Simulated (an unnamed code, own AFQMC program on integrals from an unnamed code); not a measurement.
# NS (doublet): AFQMC on the coupled-cluster ladder at distance N1–S2 = 2.354 Å, cc-pVDZ

How near does AFQMC come to the top of the ladder for NS (doublet)?

The runs use the unnamed code, Gaussian basis, and an in-house AFQMC program on its integrals; all values are calculated; cc-pVDZ, frozen cores.

To be run: PBE (unrestricted); r2SCAN (unrestricted); PBE0 (unrestricted); B3LYP (unrestricted); wB97M-V (unrestricted); B2PLYP (unrestricted); CCSD(T) on UHF; CCSDT(Q) on UHF; Phaseless AFQMC, CISD trial on UHF; Phaseless AFQMC, single-determinant trial on UHF; Phaseless AFQMC, single-determinant trial on UHF; Phaseless AFQMC, CISD trial on UHF; CCSD(T) on ROHF; CCSDT(Q) on ROHF; Phaseless AFQMC, single-determinant trial on ROHF; Phaseless AFQMC, single-determinant trial on ROHF; Phaseless AFQMC, CISD trial on ROHF.

7 further runs of the same task are left out: 1 for a known fault of the program, 6 that didn't finish. Runs told in other sessions of the task aren't counted.

## 1. The geometry

The geometry derives from a PBE0/def2-TZVP stationary point (not a proven minimum). One bond is set to the value named and the two fragments are kept rigid.

2 atoms, charge 0, spin multiplicity 2.

Atoms are counted from 1 here; the program's logs count them from 0.

No contacts short enough for the rule that draws bonds.

## 2. PBE (unrestricted)

The input, in.yaml:

```yaml
crystal:
  periodic: [false, false, false]
  atoms:
    - {symbol: N, position_ang: [0.000000, 0.000000, 0.000000]}
    - {symbol: S, position_ang: [0.000000, 0.000000, 2.354000]}
basis:
  gaussian: {orbitals: cc-pVDZ}
magnetization: {spin_polarized: true, initial_magnetization: 1}
hamiltonian: {xc: {name: PBE}}
output: {orbitals: {seedname: orbitals}}
```

Started as:

```console
> dft run in.yaml --threads 1 --pin off --events-out ev --progress --plain --max-ram 1382MiB
```

Standard output:

```text
Functional definition: PBE
  name "PBE"
  cite "Perdew, Burke & Ernzerhof, Phys. Rev. Lett. 77, 3865 (1996) doi:10.1103/PhysRevLett.77.3865"
  parent pbe
  parameter kappa = 0.804
  parameter beta = 0.06672455060314922
  exchange = pbe_x(kappa = kappa, mu = beta*pi^2/3)
  correlation = pbe_c(beta = beta)
330 factors; integrals over basis functions are off by at most 8.0e-4 eV
mean field evaluation 1: about -12301.7775 eV, gradient 4.8e1 eV
mean field evaluation 2: about -12232.8862 eV, gradient 9.3e1 eV
mean field evaluation 4: about -12303.4667 eV, gradient 4.2e1 eV
mean field evaluation 8: about -12312.9038 eV, gradient 3.9e0 eV
mean field evaluation 16: about -12313.0777 eV, gradient 3.0e-3 eV
mean field evaluation 32: about -12313.0777 eV, gradient 9.9e-3 eV
mean field evaluation 64: about -12312.5351 eV, gradient 2.7e-2 eV
mean field evaluation 96: about -12312.5324 eV, gradient 2.1e-1 eV
mean field evaluation 128: about -12311.8426 eV, gradient 7.2e0 eV
mean field -12313.07772579 eV, -452.4972603190 hartree, gradient 1.8e-5 eV, S^2 1.767700; 13 other end points of the search recorded, 0 dependent functions left out
reference -12313.07774358 eV, -452.4972609728 hartree; 12, 11 occupied and 20, 21 virtual orbitals, 330 factors
Total energy: -12313.07774358 eV, -452.4972609728 hartree
```

It took 3 s on 1 thread of AMD EPYC 7R32 (Zen 2), shared host.

From the report: ⟨S²⟩ of the determinant 1.768 (pure doublet: 0.75). The determinant of PBE (⟨S²⟩ 1.77) is far from a pure spin state, so its energy mixes those of several spin states; that is harmless only where they are near-degenerate.

## 3. r2SCAN (unrestricted)

Edit in.yaml of step 2 so:

```diff
@@ -8,3 +8,2 @@
 magnetization: {spin_polarized: true, initial_magnetization: 1}
-hamiltonian: {xc: {name: PBE}}
-output: {orbitals: {seedname: orbitals}}
+hamiltonian: {xc: {name: r2SCAN}}
```

The command is unchanged.

Standard output (excerpt; [...] marks lines left out):

```text
Functional definition: r2SCAN
  name "r2SCAN"
  cite "Furness, Kaplan, Ning, Perdew & Sun, J. Phys. Chem. Lett. 11, 8208 (2020) doi:10.1021/acs.jpclett.0c02405"
  cite "Furness, Kaplan, Ning, Perdew & Sun, J. Phys. Chem. Lett. 11, 9248 (2020) doi:10.1021/acs.jpclett.0c03077"
  parent r2scan
[...]
330 factors; integrals over basis functions are off by at most 8.0e-4 eV
[...]
mean field -12318.03758120 eV, -452.6795316435 hartree, gradient 6.7e-5 eV, S^2 2.001282; 7 other end points of the search recorded, 0 dependent functions left out
reference -12318.03758617 eV, -452.6795318258 hartree; 12, 11 occupied and 20, 21 virtual orbitals, 330 factors
Total energy: -12318.03758617 eV, -452.6795318258 hartree
```

Run time: 3.2 s. Hardware: 1 thread of AMD EPYC 7R32 (Zen 2), shared host.

From the report: ⟨S²⟩ of the determinant 2.001 (pure doublet: 0.75). The determinant of r2SCAN (⟨S²⟩ 2.00) is far from a pure spin state, so its energy mixes those of several spin states; that is harmless only where they are near-degenerate.

## 4. PBE0 (unrestricted)

Edit in.yaml of step 3 so:

```diff
@@ -8,2 +8,3 @@
 magnetization: {spin_polarized: true, initial_magnetization: 1}
-hamiltonian: {xc: {name: r2SCAN}}
+hamiltonian: {xc: {name: PBE0}}
+output: {orbitals: {seedname: orbitals}}
```

Same command.

Standard output (excerpt; [...] marks lines left out):

```text
Functional definition: PBE0
  name "PBE0"
  cite "Adamo & Barone, J. Chem. Phys. 110, 6158 (1999) doi:10.1063/1.478522"
  cite "Perdew, Burke & Ernzerhof, Phys. Rev. Lett. 77, 3865 (1996) doi:10.1103/PhysRevLett.77.3865"
  parent pbe
[...]
330 factors; integrals over basis functions are off by at most 8.0e-4 eV
[...]
mean field -12313.92880615 eV, -452.5285369454 hartree, gradient 3.7e-5 eV, S^2 2.092066; 2 other end points of the search recorded, 0 dependent functions left out
reference -12313.92881970 eV, -452.5285374433 hartree; 12, 11 occupied and 20, 21 virtual orbitals, 330 factors
Total energy: -12313.92881970 eV, -452.5285374433 hartree
```

Run time: 1.1 s. Hardware: 1 thread of AMD EPYC 7R32 (Zen 2), shared host.

From the report: ⟨S²⟩ of the determinant 2.092 (pure doublet: 0.75). The determinant of PBE0 (⟨S²⟩ 2.09) is far from a pure spin state, so its energy mixes those of several spin states; that is harmless only where they are near-degenerate.

## 5. B3LYP (unrestricted)

Edit in.yaml of step 4 so:

```diff
@@ -8,3 +8,2 @@
 magnetization: {spin_polarized: true, initial_magnetization: 1}
-hamiltonian: {xc: {name: PBE0}}
-output: {orbitals: {seedname: orbitals}}
+hamiltonian: {xc: {name: B3LYP}}
```

The command is unchanged.

Standard output (excerpt; [...] marks lines left out):

```text
Functional definition: B3LYP
  name "B3LYP"
  cite "Stephens, Devlin, Chabalowski & Frisch, J. Phys. Chem. 98, 11623 (1994) doi:10.1021/j100096a001"
  cite "Becke, Phys. Rev. A 38, 3098 (1988) doi:10.1103/PhysRevA.38.3098"
  cite "Lee, Yang & Parr, Phys. Rev. B 37, 785 (1988) doi:10.1103/PhysRevB.37.785"
  cite "Vosko, Wilk & Nusair, Can. J. Phys. 58, 1200 (1980) doi:10.1139/p80-159"
[...]
330 factors; integrals over basis functions are off by at most 8.0e-4 eV
[...]
mean field -12319.93577020 eV, -452.7492888026 hartree, gradient 1.4e-5 eV, S^2 1.989133; 2 other end points of the search recorded, 0 dependent functions left out
reference -12319.93591432 eV, -452.7492940989 hartree; 12, 11 occupied and 20, 21 virtual orbitals, 330 factors
Total energy: -12319.93591432 eV, -452.7492940989 hartree
```

Run time: 1.2 s. Hardware: 1 thread of AMD EPYC 7R32 (Zen 2), shared host.

From the report: ⟨S²⟩ of the determinant 1.989 (pure doublet: 0.75). The determinant of B3LYP (⟨S²⟩ 1.99) is far from a pure spin state, so its energy mixes those of several spin states; that is harmless only where they are near-degenerate.

## 6. wB97M-V (unrestricted)

Edit in.yaml of step 5 so:

```diff
@@ -8,2 +8,3 @@
 magnetization: {spin_polarized: true, initial_magnetization: 1}
-hamiltonian: {xc: {name: B3LYP}}
+hamiltonian: {xc: {name: wB97M-V}}
+output: {orbitals: {seedname: orbitals}}
```

Launched as before.

Standard output (excerpt; [...] marks lines left out):

```text
Functional definition: wB97M-V
  name "wB97M-V"
  cite "Mardirossian & Head-Gordon, J. Chem. Phys. 144, 214110 (2016) doi:10.1063/1.4952647"
  cite "Becke, J. Chem. Phys. 107, 8554 (1997) doi:10.1063/1.475007"
  cite "Vydrov & Van Voorhis, J. Chem. Phys. 133, 244103 (2010) doi:10.1063/1.3521275"
  # Of w^i u^j: cxij and so on, Table III.
[...]
  gx(w, u) = 1 - cx + cx01*u + cx10*w
  gss(w, u) = css00 + css04*u^4 + css10*w + css20*w^2 + css43*w^4*u^3
  gos(w, u) = cos00 + cos10*w + (cos20 + cos21*u)*w^2 + (cos60 + cos61*u)*w^6
[...]
      + integral(e_c_pw_mod_opposite_spin*gos(b97_w_opposite, b97_u_opposite)) + vv10(b, c)
330 factors; integrals over basis functions are off by at most 8.0e-4 eV
81 factors; integrals over basis functions are off by at most 1.6e-5 eV
[...]
mean field -12318.34026974 eV, -452.6906552422 hartree, gradient 3.1e-5 eV, S^2 2.144753; 2 other end points of the search recorded, 0 dependent functions left out
reference -12318.34028942 eV, -452.6906559653 hartree; 12, 11 occupied and 20, 21 virtual orbitals, 330 factors
Total energy: -12318.34028942 eV, -452.6906559653 hartree
```

It took 4.2 s on 1 thread of AMD EPYC 7R32 (Zen 2), shared host.

From the report: ⟨S²⟩ of the determinant 2.145 (pure doublet: 0.75). The determinant of wB97M-V (⟨S²⟩ 2.14) is far from a pure spin state, so its energy mixes those of several spin states; that is harmless only where they are near-degenerate.

## 7. B2PLYP (unrestricted)

Edit in.yaml of step 6 so:

```diff
@@ -8,3 +8,3 @@
 magnetization: {spin_polarized: true, initial_magnetization: 1}
-hamiltonian: {xc: {name: wB97M-V}}
-output: {orbitals: {seedname: orbitals}}
+hamiltonian: {xc: {name: B2PLYP}}
+correlation: {electrons: outside_noble_gas}
```

Same command.

Standard output (excerpt; [...] marks lines left out):

```text
Functional definition: B2PLYP
  name "B2PLYP"
  cite "Grimme, J. Chem. Phys. 124, 034108 (2006) doi:10.1063/1.2148954"
  cite "Becke, Phys. Rev. A 38, 3098 (1988) doi:10.1103/PhysRevA.38.3098"
  cite "Lee, Yang & Parr, Phys. Rev. B 37, 785 (1988) doi:10.1103/PhysRevB.37.785"
[...]
330 factors; integrals over basis functions are off by at most 8.0e-4 eV
[...]
mean field -12312.78358062 eV, -452.4864506835 hartree, gradient 5.5e-6 eV, S^2 2.324021; 3 other end points of the search recorded, 0 dependent functions left out
6 core orbitals not correlated: weight in the atoms' cores, before any rotation towards them, 1.000 or more for the frozen orbitals, at most 0.000 for the correlated occupied ones
reference -12312.78367234 eV, -452.4864540541 hartree; 6, 5 occupied and 20, 21 virtual orbitals, 330 factors
second order -5.87826974 eV of doubles, -0.00000000 eV of singles
Total energy: -12314.37080517 eV, -452.5447801097 hartree
```

Run time: 1.3 s. Hardware: 1 thread of AMD EPYC 7R32 (Zen 2), shared host.

From the report: ⟨S²⟩ of the determinant 2.324 (pure doublet: 0.75). The determinant of B2PLYP (⟨S²⟩ 2.32) is far from a pure spin state, so its energy mixes those of several spin states; that is harmless only where they are near-degenerate.

## 8. CCSD(T) on UHF

Edit in.yaml of step 7 so:

```diff
@@ -8,3 +8,2 @@
 magnetization: {spin_polarized: true, initial_magnetization: 1}
-hamiltonian: {xc: {name: B2PLYP}}
-correlation: {electrons: outside_noble_gas}
+correlation: {method: ccsd_t, electrons: outside_noble_gas, hamiltonian_folder: ham}
```

Launched as before.

Standard output (excerpt; [...] marks lines left out):

```text
Functional definition: HF
  name "HF"
  cite "Fock, Z. Phys. 61, 126 (1930) doi:10.1007/BF01340294"
  parent pbe
[...]
330 factors; integrals over basis functions are off by at most 8.0e-4 eV
[...]
mean field -12296.35991895 eV, -451.8828922493 hartree, gradient 8.8e-6 eV, S^2 2.533592; 27 other end points of the search recorded, 0 dependent functions left out
determinant -12296.35991895 eV, -451.8828922493 hartree, with singles and doubles -12301.97068080 eV, -452.0890839441 hartree
determinant -12295.40396245 eV, -451.8477614959 hartree, with singles and doubles -12300.83217702 eV, -452.0472447020 hartree
determinant -12294.75990600 eV, -451.8240928579 hartree, with singles and doubles -12300.83617789 eV, -452.0473917311 hartree
determinant -12294.67008609 eV, -451.8207920370 hartree, with singles and doubles -12301.25777912 eV, -452.0628852906 hartree
[...]
determinant -12293.06745245 eV, -451.7618963373 hartree, with singles and doubles -12298.96697761 eV, -451.9786998879 hartree
determinant -12292.99068362 eV, -451.7590751347 hartree, with singles and doubles -12298.68419498 eV, -451.9683078178 hartree
determinant -12294.40519547 eV, -451.8110574862 hartree, with singles and doubles -12301.77284089 eV, -452.0818134615 hartree
6 core orbitals not correlated: weight in the atoms' cores, before any rotation towards them, 1.000 or more for the frozen orbitals, at most 0.000 for the correlated occupied ones
reference -12296.35991895 eV, -451.8828922493 hartree; 6, 5 occupied and 20, 21 virtual orbitals, 330 factors
second order -4.49658341 eV of doubles, -0.00000000 eV of singles
cycle   1  -5.61210729 eV  change   -1.3e-3 eV  update   4.5e-3
[...]
cycle  14  -5.63086278 eV  change   -3.4e-7 eV  update   4.4e-6
perturbative correction -0.14584842 eV, -0.0053598305 hartree
Total energy: -12302.13663015 eV, -452.0951824702 hartree
```

Run time: 5.5 s. Hardware: 1 thread of AMD EPYC 7R32 (Zen 2), shared host.

From the report: ⟨S²⟩ of the determinant 2.534 (pure doublet: 0.75); correlation -5.7767 eV; T1 0.038; largest double amplitude 0.15. The determinant of CCSD(T) (⟨S²⟩ 2.53) is far from a pure spin state, so its energy mixes those of several spin states; high orders of coupled cluster remove much of that, low ones don't.

This run also writes the integrals to the folder ham.

## 9. CCSDT(Q) on UHF

Edit in.yaml of step 8 so:

```diff
@@ -8,2 +8,2 @@
 magnetization: {spin_polarized: true, initial_magnetization: 1}
-correlation: {method: ccsd_t, electrons: outside_noble_gas, hamiltonian_folder: ham}
+correlation: {method: ccsdt_q, electrons: outside_noble_gas}
```

Launched as before.

Standard output (excerpt; [...] marks lines left out):

```text
Functional definition: HF
  name "HF"
  cite "Fock, Z. Phys. 61, 126 (1930) doi:10.1007/BF01340294"
  parent pbe
[...]
572 factors; integrals over basis functions are off by at most 1.8e-7 eV
[...]
mean field -12296.35996003 eV, -451.8828937589 hartree, gradient 8.8e-6 eV, S^2 2.533593; 27 other end points of the search recorded, 0 dependent functions left out
determinant -12296.35996003 eV, -451.8828937589 hartree, with singles and doubles -12301.97073248 eV, -452.0890858435 hartree
determinant -12295.40401413 eV, -451.8477633949 hartree, with singles and doubles -12300.83223855 eV, -452.0472469632 hartree
determinant -12294.75996424 eV, -451.8240949984 hartree, with singles and doubles -12300.83624580 eV, -452.0473942270 hartree
determinant -12294.67015240 eV, -451.8207944739 hartree, with singles and doubles -12301.25783988 eV, -452.0628875236 hartree
[...]
determinant -12293.06752405 eV, -451.7618989686 hartree, with singles and doubles -12298.96708411 eV, -451.9787038016 hartree
determinant -12292.99074543 eV, -451.7590774063 hartree, with singles and doubles -12298.68429823 eV, -451.9683116124 hartree
determinant -12294.40524349 eV, -451.8110592511 hartree, with singles and doubles -12301.77288640 eV, -452.0818151339 hartree
6 core orbitals not correlated: weight in the atoms' cores, before any rotation towards them, 1.000 or more for the frozen orbitals, at most 0.000 for the correlated occupied ones
reference -12296.35996003 eV, -451.8828937589 hartree; 6, 5 occupied and 20, 21 virtual orbitals, 572 factors
second order -4.49659012 eV of doubles, -0.00000000 eV of singles
cycle   1  -5.22960658 eV  change   -7.3e-1 eV  update   6.6e-2
[...]
cycle  58  -5.91971018 eV  change    6.2e-7 eV  update   2.1e-7
perturbative correction -0.03146590 eV, -0.0011563504 hartree
Total energy: -12302.31113610 eV, -452.1015954459 hartree
```

Run time: 18 s. Hardware: 1 thread of AMD EPYC 7R32 (Zen 2), shared host.

From the report: ⟨S²⟩ of the determinant 2.534 (pure doublet: 0.75); correlation -5.9512 eV; T1 0.062; largest double amplitude 0.27. The determinant of CCSDT(Q) (⟨S²⟩ 2.53) is far from a pure spin state, so its energy mixes those of several spin states; high orders of coupled cluster remove much of that, low ones don't.

## 10. Phaseless AFQMC, CISD trial on UHF

It reads the integrals that the CCSD(T) run on this determinant wrote.

Started as:

```console
> afqmc ham --method phaseless --trial cisd --walkers 60 --populations 1 --least-time 40 --time-step 0.005 --steps-per-block 50 --equilibration-blocks 40 --max-blocks 300 --target-error 0.0008 --factor-cut 1e-05 --start spin_pure --seed 1566 --release-times 0.24,0.51,0.99,1.62,2.4 --release-step 0.03 --release-every 4 --taylor-order 6
```

Standard output:

```text
orbitals 26  electrons 6 5  factors 168 of 330
reference energy -451.88289225 Eh
CCSD correlation -0.20692983 Eh in 22 cycles, weight of the determinant in the CISD state 0.8575
energy of the start -452.052450 Eh
 block  time / (1/Eh)  mean weight  energy / Eh
     1     0.250  0.9990  -452.074660
     2     0.500  1.0004  -452.086859
     3     0.750  0.9994  -452.086767
     4     1.000  1.0026  -452.095198
     5     1.250  0.9990  -452.094302
     6     1.500  0.9987  -452.099597
     7     1.750  0.9984  -452.095909
     8     2.000  1.0018  -452.104648
     9     2.250  1.0003  -452.107720
    10     2.500  0.9996  -452.104468
    11     2.750  0.9996  -452.105596
    16     4.000  0.9990  -452.104307
    21     5.250  0.9996  -452.101085
    26     6.500  0.9988  -452.113107
    31     7.750  0.9988  -452.108253
    36     9.000  0.9991  -452.100683
    41    10.250  1.0009  -452.102957
    46    11.500  1.0009  -452.106517
    51    12.750  0.9992  -452.108561
    56    14.000  1.0017  -452.105810
    61    15.250  0.9988  -452.110869
    66    16.500  1.0012  -452.100523
    71    17.750  1.0000  -452.108757
    76    19.000  1.0017  -452.107405
    81    20.250  1.0017  -452.102259
    86    21.500  0.9990  -452.109066
    91    22.750  0.9991  -452.102578
    96    24.000  0.9959  -452.105238
   101    25.250  0.9992  -452.099261
   106    26.500  1.0006  -452.102499
   111    27.750  0.9987  -452.113609
   116    29.000  1.0026  -452.104170
   121    30.250  0.9966  -452.105577
   126    31.500  0.9984  -452.111013
   131    32.750  0.9967  -452.107457
   136    34.000  1.0015  -452.105982
   141    35.250  1.0009  -452.109961
   146    36.500  0.9996  -452.098580
   151    37.750  0.9999  -452.097010
   156    39.000  0.9992  -452.096911
   161    40.250  0.9989  -452.104929
   166    41.500  1.0000  -452.103882
   171    42.750  0.9981  -452.101350
   176    44.000  1.0025  -452.107854
   181    45.250  0.9993  -452.101617
   186    46.500  1.0004  -452.095728
   191    47.750  1.0029  -452.131267
   196    49.000  0.9982  -452.104522
blocks merged  error / Eh  count
     1  0.000453  160
     2  0.000535  80
     4  0.000611  40
     8  0.000570  20
    16  0.000450  10
released: time / (1/Eh)  energy / Eh  error  mean overlap
  0.24  -452.104295  0.000948  0.9983
  0.51  -452.103976  0.001060  1.0143
  0.99  -452.106344  0.001104  0.9833
  1.62  -452.105635  0.001113  0.9821
  2.40  -452.103940  0.001534  0.9856
energy -452.104507 +/- 0.000611 Eh
```

Energy -12302.3904 ± 0.0166 eV. Caveats: constraint bias not in the error.

## 11. Phaseless AFQMC, single-determinant trial on UHF

It reads the integrals that the CCSD(T) run on this determinant wrote.

Started as:

```console
> afqmc ham --method phaseless --trial hf --walkers 120 --populations 1 --least-time 40 --time-step 0.005 --steps-per-block 20 --equilibration-blocks 160 --max-blocks 600 --target-error 0.0024000000000000002 --factor-cut 1e-05 --start spin_pure --seed 1671 --taylor-order 6
```

Standard output:

```text
orbitals 26  electrons 6 5  factors 168 of 330
reference energy -451.88289225 Eh
CCSD correlation -0.20692983 Eh in 22 cycles, weight of the determinant in the CISD state 0.8575
energy of the start -451.898453 Eh
 block  time / (1/Eh)  mean weight  energy / Eh
     1     0.100  1.0007  -451.951236
     2     0.200  1.0021  -451.980504
     3     0.300  0.9996  -452.009693
     4     0.400  1.0031  -452.037572
     5     0.500  1.0022  -452.054661
     6     0.600  1.0021  -452.069019
     7     0.700  1.0014  -452.078184
     8     0.800  1.0014  -452.082713
     9     0.900  1.0018  -452.104102
    10     1.000  0.9998  -452.089385
    15     1.500  0.9989  -452.110932
    29     2.900  1.0012  -452.124897
    43     4.300  1.0006  -452.112770
    57     5.700  0.9990  -452.093746
    71     7.100  1.0001  -452.094879
    85     8.500  1.0003  -452.108775
    99     9.900  1.0003  -452.098486
   113    11.300  1.0000  -452.116885
   127    12.700  0.9992  -452.102356
   141    14.100  1.0002  -452.119051
   155    15.500  1.0009  -452.115015
   169    16.900  1.0007  -452.113390
   183    18.300  0.9984  -452.112262
   197    19.700  0.9995  -452.088621
   211    21.100  0.9997  -452.090289
   225    22.500  1.0007  -452.096540
   239    23.900  0.9979  -452.082781
   253    25.300  0.9996  -452.112855
   267    26.700  0.9989  -452.110724
   281    28.100  1.0021  -452.125469
   295    29.500  0.9999  -452.092806
   309    30.900  1.0017  -452.099515
   323    32.300  0.9989  -452.084387
   337    33.700  0.9998  -452.093687
   351    35.100  0.9986  -452.139496
   365    36.500  1.0001  -452.106918
   379    37.900  0.9986  -452.087090
   393    39.300  1.0005  -452.112966
   407    40.700  1.0013  -452.130167
   421    42.100  0.9999  -452.141785
   435    43.500  1.0006  -452.102331
   449    44.900  1.0005  -452.105511
   463    46.300  0.9993  -452.090161
   477    47.700  0.9988  -452.102858
   491    49.100  0.9947  -452.104352
   505    50.500  1.0001  -452.134043
   519    51.900  0.9997  -452.105627
   533    53.300  1.0015  -452.079510
   547    54.700  0.9991  -452.080513
blocks merged  error / Eh  count
     1  0.000746  400
     2  0.000995  200
     4  0.001286  100
     8  0.001544  50
    16  0.001881  25
    32  0.002329  12
energy -452.100943 +/- 0.001881 Eh
```

Energy -12302.2934 ± 0.0512 eV. Caveats: constraint bias not in the error. The error still grows with block length (0.0420 to 0.0634 eV), so the bar may be too small.

(Continued in part 2 of 2.)
